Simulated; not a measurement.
In HSE06 (plane waves, PAW), CsSnI3 in the cubic perovskite structure (Pm-3m) relaxes to a = 6.261 Å. Cs has 12 nearest neighbours from 4.43 Å (cuboctahedral); Sn has 6 nearest neighbours from 3.13 Å (octahedral).

It is gapped at this level: 0.77 eV (direct). The valence maximum lies at R and the conduction minimum at R. Gap from HSE06 with spin–orbit coupling: 0.28 eV (at the special points and the edges found without it).

An equation-of-state fit gives a bulk modulus of 16.6 GPa. Bader charges are Cs +0.89, Sn +1.04, I -0.64 e.

Measured, for comparison: a (Å) 6.219 [high temperature; as given in Roberto L. Moreira, Anderson Dias, Journal of Physics and Chemistry of Solids (2007), arXiv:cond-mat/0703451] against 6.261. The calculation is for a static lattice.

This is a known high-temperature phase of the composition, computed here at zero pressure and temperature. Symmetry was held in the HSE06 relaxation; whether a distortion lowers the energy is not shown. The volume moved by 17 % from the start of the relaxation. The hybrid was solved on a coarse mesh, the path and, where they were found, the r²SCAN edge points; its band edges are the extreme levels among these. Scalar-relativistic: spin–orbit coupling is off unless named, which matters more the heavier the elements.

Potentials: the later of the program's two PAW sets.
